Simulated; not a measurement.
# NH4+ (singlet): from Hartree-Fock to the top rungs at scale of all distances = 1.000, 6-31G, part 2 of 2

Gaussian basis; 6-31G, core rule «outside noble gas», up to 1 orbitals frozen. Earlier steps stand in the parts before.

### Step 10. CASSCF and NEVPT2, 2 electrons in 2 orbitals

in.yaml

```yaml
crystal:
  periodic: [false, false, false]
  atoms:
    - {symbol: N, position_ang: [0.000000, 0.000000, 0.000000]}
    - {symbol: H, position_ang: [0.590343, 0.592302, 0.590214]}
    - {symbol: H, position_ang: [-0.592921, -0.588246, 0.591684]}
    - {symbol: H, position_ang: [-0.588983, 0.589598, -0.594267]}
    - {symbol: H, position_ang: [0.591561, -0.593654, -0.587631]}
basis:
  gaussian: {orbitals: 6-31G}
total_charge: 1
correlation: {method: sc_nevpt2, electrons: outside_noble_gas, active_space: {window: {electrons: 2, orbitals: 2}}}
```

Started as:

```console
$ dft run in.yaml --threads 1 --pin off --events-out ev --progress --plain --max-ram 2393MiB
```

Standard output:

```text
Functional definition: HF
  name "HF"
  cite "Fock, Z. Phys. 61, 126 (1930) doi:10.1007/BF01340294"
  parent pbe
  exchange = exact_x
  correlation = 0
260 factors; integrals over basis functions are off by at most 2.3e-4 eV
mean field evaluation 1: about -1534.4401 eV, gradient 4.3e1 eV
mean field evaluation 2: about -1534.4369 eV, gradient 4.3e1 eV
mean field evaluation 4: about -1537.8764 eV, gradient 1.2e0 eV
mean field evaluation 8: about -1537.8801 eV, gradient 1.5e-6 eV
mean field -1537.88006243 eV, -56.5160498819 hartree, gradient 3.0e-6 eV, S^2 0.000000; 0 other end points of the search recorded, 0 dependent functions left out
reference -1537.88006243 eV, -56.5160498819 hartree; 5, 5 occupied and 12, 12 virtual orbitals, 260 factors
state -1538.37090426 eV, -56.5340879864 hartree
state -1538.37090426 eV, -56.5340879864 hartree; corrected -1541.15491145 eV, -56.6363983634 hartree
Total energy: -1541.15491145 eV, -56.6363983634 hartree
```

It took 0.18 s on 1 thread of AMD EPYC 7R43, shared host.

From the report: 4 determinants; active occupations 1.98, 0.02.

### Step 11. CASSCF and MRCISD+Q, 8 electrons in 8 orbitals

Edit in.yaml of step 10 so:

```diff
@@ -11,2 +11,2 @@
 total_charge: 1
-correlation: {method: sc_nevpt2, electrons: outside_noble_gas, active_space: {window: {electrons: 2, orbitals: 2}}}
+correlation: {method: fic_mrcisd_q, electrons: outside_noble_gas, active_space: {window: {electrons: 8, orbitals: 8}, shells: [{species: H, l: s, shell: 1}, {species: "N", l: s, shell: 2}, {species: "N", l: p, shell: 2}]}}
```

The command is unchanged.

Standard output (excerpt; [...] marks lines left out):

```text
Functional definition: HF
  name "HF"
  cite "Fock, Z. Phys. 61, 126 (1930) doi:10.1007/BF01340294"
  parent pbe
[...]
402 factors; integrals over basis functions are off by at most 2.2e-8 eV
[...]
mean field -1537.88003739 eV, -56.5160489614 hartree, gradient 1.1e-6 eV, S^2 0.000000; 0 other end points of the search recorded, 0 dependent functions left out
reference -1537.88003739 eV, -56.5160489614 hartree; 5, 5 occupied and 12, 12 virtual orbitals, 402 factors
state -1540.77777425 eV, -56.6225388268 hartree
contracted CI cycle   1: correlation 0.00000000 eV, 0.0000000000 hartree, residual 7.41e0 eV
contracted CI cycle   2: correlation -0.72133838 eV, -0.0265086967 hartree, residual 1.47e0 eV
contracted CI cycle   3: correlation -0.74910002 eV, -0.0275289180 hartree, residual 2.19e-1 eV
contracted CI cycle   4: correlation -0.74964716 eV, -0.0275490250 hartree, residual 4.10e-2 eV
contracted CI cycle   5: correlation -0.74966727 eV, -0.0275497642 hartree, residual 7.17e-3 eV
contracted CI cycle   6: correlation -0.74966783 eV, -0.0275497846 hartree, residual 1.36e-3 eV
state -1540.77777425 eV, -56.6225388268 hartree; corrected -1541.53557975 eV, -56.6503876654 hartree
Total energy: -1541.53557975 eV, -56.6503876654 hartree
Checks for a lower state left out: starts, orbital_swaps
```

Run time: 2.6 s. Hardware: 1 thread of AMD EPYC 7R43, shared host.

From the report: 1,284 determinants; active occupations 1.98, 1.98, 1.98, 1.98, 0.02, 0.02, 0.02, 0.02.

### Step 12. CASSCF and NEVPT4(SD), 8 electrons in 8 orbitals

Edit in.yaml of step 11 so:

```diff
@@ -11,2 +11,2 @@
 total_charge: 1
-correlation: {method: fic_mrcisd_q, electrons: outside_noble_gas, active_space: {window: {electrons: 8, orbitals: 8}, shells: [{species: H, l: s, shell: 1}, {species: "N", l: s, shell: 2}, {species: "N", l: p, shell: 2}]}}
+correlation: {method: fic_nevpt4_sd, electrons: outside_noble_gas, active_space: {window: {electrons: 8, orbitals: 8}, shells: [{species: H, l: s, shell: 1}, {species: "N", l: s, shell: 2}, {species: "N", l: p, shell: 2}]}}
```

Same command.

Standard output:

```text
Functional definition: HF
  name "HF"
  cite "Fock, Z. Phys. 61, 126 (1930) doi:10.1007/BF01340294"
  parent pbe
  exchange = exact_x
  correlation = 0
402 factors; integrals over basis functions are off by at most 2.2e-8 eV
mean field evaluation 1: about -1534.4401 eV, gradient 4.3e1 eV
mean field evaluation 2: about -1534.4369 eV, gradient 4.3e1 eV
mean field evaluation 4: about -1537.8764 eV, gradient 1.2e0 eV
mean field evaluation 8: about -1537.8800 eV, gradient 1.5e-6 eV
mean field -1537.88003739 eV, -56.5160489614 hartree, gradient 1.1e-6 eV, S^2 0.000000; 0 other end points of the search recorded, 0 dependent functions left out
reference -1537.88003739 eV, -56.5160489614 hartree; 5, 5 occupied and 12, 12 virtual orbitals, 402 factors
state -1540.77777425 eV, -56.6225388268 hartree
state -1540.77777425 eV, -56.6225388268 hartree; corrected -1541.51829119 eV, -56.6497523228 hartree
Total energy: -1541.51829119 eV, -56.6497523228 hartree
Checks for a lower state left out: starts, orbital_swaps
```

Wall time 2.5 s (1 thread of AMD EPYC 7R43, shared host).

From the report: 1,284 determinants; active occupations 1.98, 1.98, 1.98, 1.98, 0.02, 0.02, 0.02, 0.02.

### Step 13. CASSCF and NEVPT2, 8 electrons in 8 orbitals

Edit in.yaml of step 12 so:

```diff
@@ -11,2 +11,2 @@
 total_charge: 1
-correlation: {method: fic_nevpt4_sd, electrons: outside_noble_gas, active_space: {window: {electrons: 8, orbitals: 8}, shells: [{species: H, l: s, shell: 1}, {species: "N", l: s, shell: 2}, {species: "N", l: p, shell: 2}]}}
+correlation: {method: sc_nevpt2, electrons: outside_noble_gas, active_space: {window: {electrons: 8, orbitals: 8}, shells: [{species: H, l: s, shell: 1}, {species: "N", l: s, shell: 2}, {species: "N", l: p, shell: 2}]}}
```

The command is unchanged.

Standard output:

```text
Functional definition: HF
  name "HF"
  cite "Fock, Z. Phys. 61, 126 (1930) doi:10.1007/BF01340294"
  parent pbe
  exchange = exact_x
  correlation = 0
402 factors; integrals over basis functions are off by at most 2.2e-8 eV
mean field evaluation 1: about -1534.4401 eV, gradient 4.3e1 eV
mean field evaluation 2: about -1534.4369 eV, gradient 4.3e1 eV
mean field evaluation 4: about -1537.8764 eV, gradient 1.2e0 eV
mean field evaluation 8: about -1537.8800 eV, gradient 1.5e-6 eV
mean field -1537.88003739 eV, -56.5160489614 hartree, gradient 1.1e-6 eV, S^2 0.000000; 0 other end points of the search recorded, 0 dependent functions left out
reference -1537.88003739 eV, -56.5160489614 hartree; 5, 5 occupied and 12, 12 virtual orbitals, 402 factors
state -1540.77777425 eV, -56.6225388268 hartree
state -1540.77777425 eV, -56.6225388268 hartree; corrected -1541.36368993 eV, -56.6440708310 hartree
Total energy: -1541.36368993 eV, -56.6440708310 hartree
Checks for a lower state left out: starts, orbital_swaps
```

Wall time 1.7 s (1 thread of AMD EPYC 7R43, shared host).

From the report: 1,284 determinants; active occupations 1.98, 1.98, 1.98, 1.98, 0.02, 0.02, 0.02, 0.02.

### Step 14. Full CI

Edit in.yaml of step 13 so:

```diff
@@ -11,2 +11,2 @@
 total_charge: 1
-correlation: {method: sc_nevpt2, electrons: outside_noble_gas, active_space: {window: {electrons: 8, orbitals: 8}, shells: [{species: H, l: s, shell: 1}, {species: "N", l: s, shell: 2}, {species: "N", l: p, shell: 2}]}}
+correlation: {method: fci, electrons: outside_noble_gas}
```

Same command.

Standard output:

```text
Functional definition: HF
  name "HF"
  cite "Fock, Z. Phys. 61, 126 (1930) doi:10.1007/BF01340294"
  parent pbe
  exchange = exact_x
  correlation = 0
402 factors; integrals over basis functions are off by at most 2.2e-8 eV
mean field evaluation 1: about -1534.4401 eV, gradient 4.3e1 eV
mean field evaluation 2: about -1534.4369 eV, gradient 4.3e1 eV
mean field evaluation 4: about -1537.8764 eV, gradient 1.2e0 eV
mean field evaluation 8: about -1537.8800 eV, gradient 1.5e-6 eV
mean field -1537.88003739 eV, -56.5160489614 hartree, gradient 1.1e-6 eV, S^2 0.000000; 0 other end points of the search recorded, 0 dependent functions left out
1 core orbitals not correlated: weight in the atoms' cores, before any rotation towards them, 1.000 or more for the frozen orbitals, at most 0.000 for the correlated occupied ones
reference -1537.88003739 eV, -56.5160489614 hartree; 4, 4 occupied and 12, 12 virtual orbitals, 402 factors
state -1541.53561995 eV, -56.6503891428 hartree
Total energy: -1541.53561995 eV, -56.6503891428 hartree
```

Wall time 2.7 s (1 thread of AMD EPYC 7R43, shared host).

From the report: 828,944 determinants, symmetry A1.

### Step 15. Natural occupations

Natural occupations of the FCI state about the gap (report; correlated orbitals 1 to 10): 1.983, 1.971, 1.971, 1.971, 0.023, 0.023, 0.023, 0.019, 0.004, 0.004. The count of effectively unpaired electrons, Σ n²(2 − n)², is 0.02; a single determinant of this spin has 0.

### Step 16. All levels against the top one

The yardstick is full CI for this spin, exact in this basis with these frozen cores. Rows without a time come out of other runs: HF, MP2 and CCSD of CCSD(T), CCSDT of CCSDT(Q), CASSCF and MRCISD of the multireference runs. The times of RCCSD(T) include forces.

Differences are taken before rounding.

```tsv
method	energy from the lowest RHF (meV)	from FCI (meV)	time
RHF	0.0	+3655.6	
RMP2	-3198.0	+457.6	
CISD	-3466.5	+189.0	0.18 s
RCCSD	-3608.9	+46.7	
RCCSD(T)	-3645.0	+10.5	0.21 s
BCCD(T)	-3644.9	+10.6	0.21 s
RCCSDT	-3648.3	+7.3	
CISDTQ	-3650.4	+5.2	0.66 s
RCCSDT(Q)	-3655.5	0.0	0.48 s
RCCSDTQ	-3655.2	+0.3	2.6 s
CASSCF pair	-490.8	+3164.7	
NEVPT2 pair	-3274.8	+380.7	0.18 s
MRCISD pair	-3510.8	+144.7	
MRCISD+Q pair	-3634.8	+20.7	0.3 s
CASSCF valence	-2897.7	+757.8	
NEVPT2 valence	-3483.6	+171.9	1.7 s
NEVPT4(SD) valence	-3638.2	+17.3	2.5 s
MRCISD valence	-3647.4	+8.2	
MRCISD+Q valence	-3655.5	0.0	2.6 s
FCI	-3655.6	0	2.7 s
```

Among the levels timed on like hardware and quicker than the yardstick, those that no quicker one beats, quickest first: CISD (0.18 s, +189.0 meV); RCCSD(T) (0.21 s, +10.5 meV); RCCSDT(Q) (0.48 s, 0.0 meV); MRCISD+Q valence (2.6 s, 0.0 meV). Runs this short are mostly start-up, so their order is noise.

### Step 17. What came out

The summary covers parts 1 to 2.

| quantity | value |
| --- | --- |
| FCI below the RHF energy | -3.6556 eV |
| RMP2 from FCI | +457.6 meV |
| RCCSD from FCI | +46.7 meV |
| RCCSD(T) from FCI | +10.5 meV |
| RCCSDT(Q) from FCI | 0.0 meV |
| NEVPT2 pair from FCI | +380.7 meV |
| MRCISD+Q pair from FCI | +20.7 meV |
| NEVPT2 valence from FCI | +171.9 meV |
| levels within 1 kcal/mol (43 meV) | RCCSD(T), BCCD(T), RCCSDT, CISDTQ, RCCSDT(Q), RCCSDTQ, MRCISD+Q pair, NEVPT4(SD) valence, MRCISD valence, MRCISD+Q valence |
| T1 diagnostic | 0.006 |
| effectively unpaired electrons | 0.02 |

What this shows: RCCSD(T) misses by +10.5 meV, 0.3 % of the correlation energy. One determinant dominates. Of the multireference levels listed MRCISD+Q valence comes nearest in total energy (0.0 meV), which doesn't show that its space is the better one. These misses are within one basis, not against nature.
